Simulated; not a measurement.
**Question.** Sr (fcc (Cu type), Fm-3m) is relaxed with DFT-PBE with PAW potentials. What lattice parameters of the conventional cell result?

**Answer.** a = 6.027 Å.

Measured, for comparison: a (Å) 6.045 [static lattice; 0 K; as given in Gábor I. Csonka, John P. Perdew, Adrienn Ruzsinszky et al., Physical Review B (2009), arXiv:0903.4037] against 6.027. The calculation is for a static lattice.

Symmetry was held in the PBE relaxation.

Potentials: the later of the program's two PAW sets.
